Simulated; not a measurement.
Ta (bcc (W type), space group No. 229) is relaxed with PBEsol (plane waves, PAW). What lattice parameters of the conventional cell result?

a = 3.281 Å.

Measured, for comparison: a (Å) 3.299 [static lattice; 0 K; as given in Daniel Mejia-Rodriguez, S. B. Trickey, Physical review. B. (2018), arXiv:1807.09216] against 3.281. The calculation is for a static lattice.

Space group Im-3m (bcc (W type)). The cell was relaxed with PBEsol under the symmetry of its start. No spin polarisation was allowed. Spin–orbit coupling is left out wherever it is not named.

Potentials: the earlier of the program's two PAW sets. The files were generated under PBE; for other functionals the program regenerates the frozen cores, and for LDA and PBEsol the local potential too.
